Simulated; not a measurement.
Data sheet: YCu (DFT)

YCu:
```
YCu
1.0
    3.46293     0.00000     0.00000
    0.00000     3.46293     0.00000
    0.00000     0.00000     3.46293
Y Cu
1 1
Direct
  0.00000   0.00000   0.00000
  0.50000   0.50000   0.50000
```

Space group Pm-3m (No. 221), CsCl type; conventional cell a = b = c = 3.4629 Å, α = β = γ = 90.00°.

Method: r²SCAN (plane waves, PAW). Structure relaxed to zero pressure with the same functional. Other levels are named where they apply.

**Cell and energy**

- Volume per atom = 20.76 Å³
- Density = 6.10 g/cm³
- Formation energy from the elements (no fitted shifts) = -0.25 eV/atom

**Electronic structure**

- Electronic character: metallic (no gap)
- Density of states at the Fermi level: 0.54 states/eV per atom (mean over ±0.08 eV)
- Gap with spin–orbit coupling: none (metallic)

**Mechanics**

- Bulk modulus (Birch–Murnaghan fit) = 75.0 GPa
- Pressure derivative B′ = 4.0
- Elastic constants (relaxed ions, GPa) = C11 = 124, C12 = 50.2, C44 = 37.0
- Mechanical stability = stable (all eigenvalues of C positive)
- Hill bulk and shear moduli = 74.8 and 36.9 GPa
- Young's modulus = 95.1 GPa
- Poisson's ratio = 0.29
- Debye temperature from the elastic constants = 297 K

**Phonons**

- Highest zone-centre frequency = 145 cm⁻¹
- Zone-centre stability = no imaginary mode at Γ

**Charges**

- Bader charges = Y +1.51, Cu -1.51 e

Measured values beside these (the calculation is for a static lattice, so differences also hold thermal and zero-point effects unless the basis says static lattice):

```tsv
quantity	measured	r²SCAN	basis and source
C11 (GPa)	113	124	room temperature; 300 K; as given in arXiv:1104.5143
C12 (GPa)	48.4	50.2	room temperature; 300 K; as given in arXiv:1104.5143
C44 (GPa)	32.3	37.0	room temperature; 300 K; as given in arXiv:1104.5143
```

The first step of the workflow began from a Materials Project structure, measured or hypothetical; the Crystallography Open Database copy checked does not list it. YCu is known as an ordered compound of the CsCl type. Symmetry was held in the r²SCAN relaxation. No spin polarisation was allowed. As this level gives no gap, shear constants depend on the k-mesh and smearing (Fermi–Dirac, 0.1 eV here). As this level gives no gap, phonon frequencies hold no LO–TO term and depend on the k-mesh and smearing (Fermi–Dirac, 0.1 eV here). The references for the formation energy are hcp Y and fcc Cu at this level. Scalar-relativistic: spin–orbit coupling is off unless named, which matters more the heavier the elements.

Potentials: the later of the program's two PAW sets.
